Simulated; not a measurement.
**1T (CdI2-type) SnSe₂**

Level of theory: G0W0@PBEsol (plane waves, hard PAW, contour deformation, complete-basis limit).

Run with largest k mesh 6×6×4 (not extrapolated in the mesh).

Cell: measured lattice: a = b = 3.811 Å, c = 6.136 Å, α = β = 90.00°, γ = 120.00°.

```yaml
band_gap: 1.30 eV
```

Measured, for comparison: band gap 0.98 eV (temperature not stated, no zero-point or thermal correction, indirect, our sources range from 0.98 to 1.06; as tabulated in Gonzalez and Oleynik (2016), arXiv:1609.04381).

Note: filled d or f shells below the valence bands can shift G0W0 gaps through exchange with them, which wasn't tested here; cell and atoms aren't relaxed at this level; the gap holds a correction of +0.06 eV to the complete basis; the gap is lowered by 0.14 eV for band edges off the mesh, as the parent functional finds them.

Spin–orbit coupling is not included.

Computed values are for the static lattice.

The result took around 110 core-minutes (rough).
